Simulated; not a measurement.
In PBE in a plane-wave PAW code, Co in the hcp (Mg type) structure (P6_3/mmc) relaxes to a = 2.495 Å, c = 4.029 Å. Co has 12 nearest neighbours from 2.48 Å (anticuboctahedral).

Electronic character: metallic (no gap). The magnetic state found is ferromagnetic.

Measured, for comparison: V (Å³/atom) 10.96 [static lattice; 0 K; as given in K. Lejaeghere, V. Van Speybroeck, G. Van Oost et al., Critical reviews in solid state and materials sciences (2013), arXiv:1204.2733] against 10.86. The calculation is for a static lattice.

The PBE relaxation kept the symmetry of its start. Magnetic state: ferromagnetic, chosen from 5 collinear starts compared on coarse meshes (ties went to the first, and starts can fall back to one state), not a proven ground state. Textbook magnetic order: ferromagnetic. Axis ratios of metals converge slowly with the k-mesh, so a and c are less sure than the volume.

Potentials: the earlier of the program's two PAW sets.
